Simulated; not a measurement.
**Question.** NaI (rock salt, Fm-3m) is relaxed with the unnamed program at the PBE level (PAW). What lattice parameters of the conventional cell result?

**Answer.** a = 6.529 Å.

**Question.** Is it a metal or does it have a gap at this level?

**Answer.** A gap of 3.58 eV, direct.

Measured, for comparison: gap (eV) 5.90 [temperature not stated; as given in arXiv:2211.14644] against 3.58 (no spin–orbit coupling); a (Å) 6.409 [0 K or low temperature; as given in Klaus Doll, Hermann Stoll, Physical review. B, Condensed matter (1998), arXiv:cond-mat/9801031] against 6.529. The calculation is for a static lattice.

The cell was relaxed with PBE under the symmetry of its start. Spin–orbit coupling is left out wherever it is not named.

Potentials: the later of the program's two PAW sets.
